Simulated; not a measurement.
# BN (singlet): trial inputs and their diagnosis at distance B1–N2 = 3.407 Å

3 inputs are run for BN (singlet) as typed; the log has to tell whether the result can be used and what must change.

Program: an electronic-structure code, Gaussian basis. Level of theory: the settings change from run to run. These are calculated values, not measurements.

23 further runs of the same task are left out: 2 for a known fault of the program, 16 that didn't finish, 5 set aside as unsound or not needed.

## Step 1: What is computed

The geometry derives from a PBE0/def2-TZVP stationary point (not a proven minimum). One bond is set to the value named and the two fragments are kept rigid.

2 atoms, charge 0, spin multiplicity 1.

Atoms are counted from 1 here; the program's logs count them from 0.

No contacts short enough for the rule that draws bonds.

Coordinates:

```xyz
2

B     0.0000    0.0000    0.0000
N     0.0000    0.0000    3.4070
```

## Step 2: Try 1

Input file in.yaml:

```yaml
crystal:
  periodic: [false, false, false]
  atoms:
    - {symbol: B, position_ang: [0.000000, 0.000000, 0.000000]}
    - {symbol: N, position_ang: [0.000000, 0.000000, 3.407000]}
basis:
  gaussian: {orbitals: 6-31G}
hamiltonian: {xc: r2scan}
correlation: {method: sc_nevpt2, electrons: outside_noble_gas, active_space: {window: {electrons: 2, orbitals: 2}}}
scf: {lower_state_search: full}
```

Launch:

```
$ dft run in.yaml --threads 1 --pin off --events-out ev --progress --plain --max-ram 2393MiB
```

The log of the run:

```text
Error: invalid value for `correlation.active_space`: it starts from restricted Hartree–Fock orbitals; set hamiltonian.xc: hf without magnetization.spin_polarized
```

Wall time 0.03 s (1 thread of Arm Neoverse V2, shared host).

What is wrong: The run was refused. An active space is asked on a functional's orbitals. To mend it, start from Hartree-Fock.

## Step 3: Try 2

Input file in.yaml:

```yaml
crystal:
  periodic: [false, false, false]
  atoms:
    - {symbol: B, position_ang: [0.000000, 0.000000, 0.000000]}
    - {symbol: N, position_ang: [0.000000, 0.000000, 3.407000]}
basis:
  gaussian: {orbitals: 6-31G}
magnetization: {spin_polarized: false}
correlation: {method: fic_mrcisd_q, electrons: valence}
scf: {lower_state_search: off}
```

The command is unchanged.

The log of the run:

```text
Error: this correlation method needs an active space: name one as the reference
```

Run time: 0.03 s. Hardware: 1 thread of Arm Neoverse V2, shared host.

**Diagnosis.** The run was refused. This method needs an active space and has none. Fix: add an active_space block.

## Step 4: Try 3

Input file in.yaml:

```yaml
crystal:
  periodic: [false, false, false]
  atoms:
    - {symbol: B, position_ang: [0.050000, 0.000000, 3.407000]}
    - {symbol: N, position_ang: [0.000000, 0.000000, 3.407000]}
basis:
  gaussian: {orbitals: 6-31G}
magnetization: {spin_polarized: true, initial_magnetization: 0}
correlation: {method: ccsdt_q, electrons: all}
output: {forces: true}
```

The command is unchanged.

The log of the run, shortened:

```text
Functional definition: HF
  name "HF"
  cite "Fock, Z. Phys. 61, 126 (1930) doi:10.1007/BF01340294"
  parent pbe
[...]
349 factors; integrals over basis functions are off by at most 2.2e-8 eV
[...]
a density is far from that of the atoms, so the factors are made again for it
375 factors; integrals over basis functions are off by at most 1.2e-8 eV
[...]
mean field 5646.44796686 eV, 207.5031354821 hartree, gradient 6.6e-7 eV, S^2 0.000000; 5 other end points of the search recorded, 0 dependent functions left out
reference 5646.44796686 eV, 207.5031354821 hartree; 6, 6 occupied and 12, 12 virtual orbitals, 375 factors
second order -1.18744915 eV of doubles, -0.00000000 eV of singles
cycle   1  -1.39451229 eV  change   -2.1e-1 eV  update   6.1e-2
[...]
cycle  10  -1.54554463 eV  change   -7.9e-8 eV  update   1.3e-7
perturbative correction -0.00013456 eV, -0.0000049451 hartree
[...]
Total energy: 5644.90228767 eV, 207.4463328195 hartree
Atom 0 at     0.050000     0.000000     3.407000 Å, force 191239.576950    -0.000000    -0.000000 eV/Å
Atom 1 at     0.000000     0.000000     3.407000 Å, force -191239.576950     0.000000     0.000000 eV/Å
Dipole moment:    -0.438308     0.000000     0.000000 e Å
```

Wall time 12 s (1 thread of Arm Neoverse V2, shared host); peak memory 0.25 GiB.

Diagnosis: The run converged, which proves nothing about the input. One atom lies on top of another. The shortest distance is 0.05 Å, against 3.41 Å in the geometry of step 1. Its energy belongs to another geometry. Fix: restore its position.

## Step 5: Summary

| try | level | ended | cause | time |
| --- | --- | --- | --- | --- |
| 1 | NEVPT2(2,2)/6-31G | refused | an active space is asked on a functional's orbitals | 0.03 s |
| 2 | 'fic_mrcisd_q'/6-31G | refused | this method needs an active space and has none | 0.03 s |
| 3 | CCSDT(Q) on UHF/6-31G | converged | one atom lies on top of another | 12 s |

2 refused, 1 converged. The input that converges on a wrong geometry or spin is the dangerous one: no error points at it, so geometry and ⟨S²⟩ have to be checked.
